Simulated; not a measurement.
# B2SiH (quartet): correlated methods under varied settings, part 2 of 2

Gaussian basis; the settings change from run to run.

## 9. CCSD(T)/def2-SVP

File in.yaml:

```yaml
crystal:
  periodic: [false, false, false]
  atoms:
    - {symbol: B, position_ang: [0.000000, -1.102278, -0.760213]}
    - {symbol: Si, position_ang: [0.000000, 0.151019, 0.792273]}
    - {symbol: B, position_ang: [0.000000, 0.594686, -1.102049]}
    - {symbol: H, position_ang: [0.000000, 1.236325, -2.101784]}
basis:
  gaussian: {orbitals: def2-SVP}
magnetization: {spin_polarized: false, initial_magnetization: 3}
hamiltonian: {xc: {name: PBE}}
correlation: {method: ccsd_t, electrons: valence}
accuracy: high
output: {forces: true}
```

Launch:

```
$ dft run in.yaml --threads 1 --pin off --events-out ev --progress --plain --max-ram 2393MiB
```

The program printed:

```text
Functional definition: PBE
  name "PBE"
  cite "Perdew, Burke & Ernzerhof, Phys. Rev. Lett. 77, 3865 (1996) doi:10.1103/PhysRevLett.77.3865"
  parent pbe
  parameter kappa = 0.804
  parameter beta = 0.06672455060314922
  exchange = pbe_x(kappa = kappa, mu = beta*pi^2/3)
  correlation = pbe_c(beta = beta)
1073 factors; integrals over basis functions are off by at most 3.8e-9 eV
mean field evaluation 1: about -9225.3395 eV, gradient 3.0e1 eV
mean field evaluation 2: about -9225.3342 eV, gradient 3.0e1 eV
mean field evaluation 4: about -9229.9081 eV, gradient 9.5e0 eV
mean field evaluation 8: about -9230.4490 eV, gradient 2.3e-1 eV
mean field evaluation 16: about -9230.4485 eV, gradient 3.7e-5 eV
mean field evaluation 32: about -9227.1184 eV, gradient 3.1e-2 eV
mean field evaluation 64: about -9230.4278 eV, gradient 5.8e-1 eV
mean field evaluation 96: about -9223.2969 eV, gradient 2.2e1 eV
mean field evaluation 128: about -9230.4428 eV, gradient 3.1e-1 eV
mean field -9230.44847633 eV, -339.2127248823 hartree, gradient 4.3e-8 eV, S^2 3.750000; 10 other end points of the search recorded, 0 dependent functions left out
mean field evaluation 160: about -9212.4975 eV, gradient 6.7e-1 eV
mean field evaluation 192: about -9212.5383 eV, gradient 1.8e0 eV
7 core orbitals not correlated: weight in the atoms' cores, before any rotation towards them, 1.000 or more for the frozen orbitals, at most 0.000 for the correlated occupied ones
reference -9211.92918052 eV, -338.5321533143 hartree; 7, 4 occupied and 37, 40 virtual orbitals, 1073 factors
second order -6.02937510 eV of doubles, -0.34591473 eV of singles
cycle   1  -6.66931324 eV  change   -3.0e-1 eV  update   7.8e-2
cycle   2  -6.89609167 eV  change   -2.3e-1 eV  update   2.7e-2
cycle   3  -6.95611958 eV  change   -6.0e-2 eV  update   1.2e-2
cycle   4  -6.95875683 eV  change   -2.6e-3 eV  update   4.4e-3
cycle   5  -6.95979298 eV  change   -1.0e-3 eV  update   2.1e-3
cycle   6  -6.95965003 eV  change    1.4e-4 eV  update   1.1e-3
cycle   7  -6.95997197 eV  change   -3.2e-4 eV  update   5.4e-4
cycle   8  -6.95997958 eV  change   -7.6e-6 eV  update   2.7e-4
cycle   9  -6.95993988 eV  change    4.0e-5 eV  update   1.4e-4
cycle  10  -6.95996253 eV  change   -2.3e-5 eV  update   6.0e-5
cycle  11  -6.95996729 eV  change   -4.8e-6 eV  update   2.6e-5
cycle  12  -6.95997154 eV  change   -4.2e-6 eV  update   1.2e-5
cycle  13  -6.95996590 eV  change    5.6e-6 eV  update   6.0e-6
cycle  14  -6.95996422 eV  change    1.7e-6 eV  update   2.7e-6
cycle  15  -6.95996404 eV  change    1.9e-7 eV  update   1.0e-6
cycle  16  -6.95996418 eV  change   -1.5e-7 eV  update   4.5e-7
cycle  17  -6.95996437 eV  change   -1.8e-7 eV  update   1.8e-7
cycle  18  -6.95996440 eV  change   -2.8e-8 eV  update   8.5e-8
cycle  19  -6.95996438 eV  change    1.8e-8 eV  update   5.0e-8
cycle  20  -6.95996438 eV  change   1.7e-10 eV  update   3.5e-8
cycle  21  -6.95996438 eV  change   -3.0e-9 eV  update   2.4e-8
cycle  22  -6.95996424 eV  change    1.4e-7 eV  update   1.1e-7
cycle  23  -6.95996425 eV  change   -7.9e-9 eV  update   3.7e-8
cycle  24  -6.95996424 eV  change    5.9e-9 eV  update   1.3e-8
cycle  25  -6.95996425 eV  change   -4.5e-9 eV  update   5.6e-9
cycle  26  -6.95996425 eV  change   9.2e-10 eV  update   2.4e-9
cycle  27  -6.95996425 eV  change   6.7e-10 eV  update   1.1e-9
perturbative correction -0.37860094 eV, -0.0139133281 hartree
the calculation of the forces begins
Total energy: -9219.26774571 eV, -338.8018406108 hartree
Atom 0 at     0.000000    -1.102278    -0.760213 Å, force    -0.000000    -0.399420    -0.256443 eV/Å
Atom 1 at     0.000000     0.151019     0.792273 Å, force     0.000000     0.184935     0.600987 eV/Å
Atom 2 at     0.000000     0.594686    -1.102049 Å, force     0.000000     0.012775    -0.100791 eV/Å
Atom 3 at     0.000000     1.236325    -2.101784 Å, force     0.000000     0.201710    -0.243753 eV/Å
Dipole moment:     0.000000     0.213828     0.082748 e Å
```

Run time: 33 s. Hardware: 1 thread of Arm Neoverse V2, shared host; peak memory 0.31 GiB.

From the report: correlation -7.3386 eV; T1 0.022; largest double amplitude 0.07. The orbitals are Kohn-Sham ones, so correlation energy and T1 don't compare with those on Hartree-Fock orbitals.

## 10. CCSDT(Q) on ROHF/6-31G

Edit in.yaml of step 9 so:

```diff
@@ -8,7 +8,5 @@
 basis:
-  gaussian: {orbitals: def2-SVP}
+  gaussian: {orbitals: 6-31G}
 magnetization: {spin_polarized: false, initial_magnetization: 3}
-hamiltonian: {xc: {name: PBE}}
-correlation: {method: ccsd_t, electrons: valence}
-accuracy: high
+correlation: {method: ccsdt_q, electrons: outside_noble_gas}
 output: {forces: true}
```

Launched as before.

The program printed:

```text
Functional definition: HF
  name "HF"
  cite "Fock, Z. Phys. 61, 126 (1930) doi:10.1007/BF01340294"
  parent pbe
  exchange = exact_x
  correlation = 0
729 factors; integrals over basis functions are off by at most 1.2e-7 eV
mean field evaluation 1: about -9213.2065 eV, gradient 9.7e0 eV
mean field evaluation 2: about -9213.2094 eV, gradient 9.7e0 eV
mean field evaluation 4: about -9214.2945 eV, gradient 1.9e0 eV
mean field evaluation 8: about -9214.4294 eV, gradient 2.7e-1 eV
mean field evaluation 16: about -9214.0481 eV, gradient 3.7e0 eV
mean field evaluation 32: about -9213.4889 eV, gradient 5.4e-1 eV
mean field evaluation 64: about -9211.7971 eV, gradient 1.3e-3 eV
mean field evaluation 96: about -9213.4848 eV, gradient 7.1e-1 eV
mean field evaluation 128: about -9210.3426 eV, gradient 8.8e0 eV
mean field evaluation 160: about -9213.3510 eV, gradient 2.2e0 eV
mean field evaluation 192: about -9212.2054 eV, gradient 6.6e0 eV
mean field evaluation 224: about -9211.6600 eV, gradient 3.0e-2 eV
mean field evaluation 256: about -9212.1375 eV, gradient 9.4e-1 eV
mean field evaluation 288: about -9211.7999 eV, gradient 1.2e0 eV
mean field evaluation 320: about -9211.7971 eV, gradient 4.9e-3 eV
mean field evaluation 352: about -9209.6570 eV, gradient 2.1e0 eV
mean field evaluation 384: about -9213.5063 eV, gradient 3.9e-3 eV
mean field evaluation 416: about -9211.6598 eV, gradient 3.1e-2 eV
mean field evaluation 448: about -9210.4258 eV, gradient 8.2e0 eV
mean field evaluation 480: about -9210.6633 eV, gradient 7.7e0 eV
mean field evaluation 512: about -9211.7971 eV, gradient 6.9e-6 eV
mean field -9214.43568170 eV, -338.6242655337 hartree, gradient 2.1e-6 eV, S^2 3.750000; 11 other end points of the search recorded, 0 dependent functions left out
mean field evaluation 544: about -9214.1565 eV, gradient 1.2e0 eV
determinant -9214.43568170 eV, -338.6242655337 hartree, with singles and doubles -9218.73518714 eV, -338.7822694443 hartree
determinant -9213.50633455 eV, -338.5901126556 hartree, with singles and doubles -9218.11309691 eV, -338.7594080498 hartree
determinant -9212.11714956 eV, -338.5390610492 hartree, with singles and doubles -9216.30250411 eV, -338.6928699917 hartree
determinant -9211.79707897 eV, -338.5272986719 hartree, with singles and doubles -9216.51131144 eV, -338.7005435197 hartree
determinant -9211.71793652 eV, -338.5243902403 hartree, with singles and doubles -9216.43934244 eV, -338.6978987077 hartree
determinant -9211.66045339 eV, -338.5222777743 hartree, with singles and doubles -9216.13275859 eV, -338.6866319589 hartree
7 core orbitals not correlated: weight in the atoms' cores, before any rotation towards them, 1.000 or more for the frozen orbitals, at most 0.000 for the correlated occupied ones
reference -9214.43568170 eV, -338.6242655337 hartree; 7, 4 occupied and 19, 22 virtual orbitals, 729 factors
second order -3.45073512 eV of doubles, -0.06767017 eV of singles
cycle   1  -3.97497872 eV  change   -4.6e-1 eV  update   9.3e-2
cycle   2  -4.35663545 eV  change   -3.8e-1 eV  update   4.6e-2
cycle   3  -4.51246995 eV  change   -1.6e-1 eV  update   2.9e-2
cycle   4  -4.51341230 eV  change   -9.4e-4 eV  update   1.5e-2
cycle   5  -4.52947624 eV  change   -1.6e-2 eV  update   7.9e-3
cycle   6  -4.53147005 eV  change   -2.0e-3 eV  update   3.6e-3
cycle   7  -4.52974687 eV  change    1.7e-3 eV  update   1.5e-3
cycle   8  -4.53027736 eV  change   -5.3e-4 eV  update   8.0e-4
cycle   9  -4.53039473 eV  change   -1.2e-4 eV  update   3.7e-4
cycle  10  -4.53006905 eV  change    3.3e-4 eV  update   1.8e-4
cycle  11  -4.53017883 eV  change   -1.1e-4 eV  update   1.0e-4
cycle  12  -4.53018501 eV  change   -6.2e-6 eV  update   5.9e-5
cycle  13  -4.53021986 eV  change   -3.5e-5 eV  update   2.7e-5
cycle  14  -4.53021298 eV  change    6.9e-6 eV  update   1.6e-5
cycle  15  -4.53019965 eV  change    1.3e-5 eV  update   8.2e-6
cycle  16  -4.53019815 eV  change    1.5e-6 eV  update   3.8e-6
cycle  17  -4.53020031 eV  change   -2.2e-6 eV  update   2.0e-6
cycle  18  -4.53020233 eV  change   -2.0e-6 eV  update   1.1e-6
cycle  19  -4.53020287 eV  change   -5.3e-7 eV  update   5.6e-7
cycle  20  -4.53020256 eV  change    3.1e-7 eV  update   3.0e-7
perturbative correction -0.01446531 eV, -0.0005315903 hartree
the calculation of the forces begins
Total energy: -9218.98034957 eV, -338.7912789975 hartree
Atom 0 at     0.000000    -1.102278    -0.760213 Å, force     0.000000    -1.140599    -0.900909 eV/Å
Atom 1 at     0.000000     0.151019     0.792273 Å, force    -0.000000     0.558062     2.192368 eV/Å
Atom 2 at     0.000000     0.594686    -1.102049 Å, force     0.000000     0.383558    -1.154615 eV/Å
Atom 3 at     0.000000     1.236325    -2.101784 Å, force    -0.000000     0.198979    -0.136844 eV/Å
Dipole moment:     0.000000     0.175811     0.058056 e Å
```

Wall time 55 s (1 thread of Arm Neoverse V2, shared host); peak memory 0.64 GiB.

From the report: correlation -4.5447 eV; T1 0.038; largest double amplitude 0.09.

## 11. All runs side by side

Where basis and cores are those of an earlier UCCSDT(Q)/cc-pVDZ run (-9223.2372 eV), and the records show the same count of frozen orbitals and kind of state, the miss against it is given; a blank cell means that this couldn't be shown.

| level | correlated | functions | energy (eV) | from UCCSDT(Q) (meV) | time |
| --- | --- | --- | --- | --- | --- |
| HF (UHF)/cc-pVDZ (relativity set) |  | 51 | -9231.5152 |  | 1.8 s |
| HF (UHF)/STO-3G |  | 20 | -9106.9624 |  | 0.36 s |
| BCCD/6-31G* (on B3LYP orbitals) | outside noble gas | 51 | -9221.7479 |  | 3.3 s |
| CCSDT(Q)/B/STO-3G (on r2SCAN orbitals) | valence | 20 | -9110.6924 |  | 7 s |
| CCSD/cc-pVDZ (on r2SCAN orbitals) | valence | 51 | -9222.7452 | 492.0 | 18 s |
| BCCD(T) on ROHF/cc-pVDZ | outside noble gas | 51 | -9223.1601 | 77.2 | 8 s |
| MP2 on ROHF/cc-pVDZ | all | 51 | -9222.1057 |  | 2.5 s |
| CCSD(T)/def2-SVP (on PBE orbitals) | valence | 51 | -9219.2677 |  | 33 s |
| CCSDT(Q) on ROHF/6-31G | outside noble gas | 33 | -9218.9803 |  | 55 s |

## 12. Results

The summary covers parts 1 to 2.

| quantity | value |
| --- | --- |
| runs | 9 |
| quickest | HF (UHF)/STO-3G, 0.36 s |
| slowest | CCSDT(Q) on ROHF/6-31G, 55 s |

What this shows: Total energies in different bases, with other cores or another treatment of relativity can't be set against each other. CCSDT(Q) on ROHF/6-31G took 153 times as long as HF (UHF)/STO-3G; the jobs differ in more than the method. Among the correlated runs with a miss given, it spans +77 to +492 meV. Cores frozen from Kohn-Sham orbitals shift the total energy.
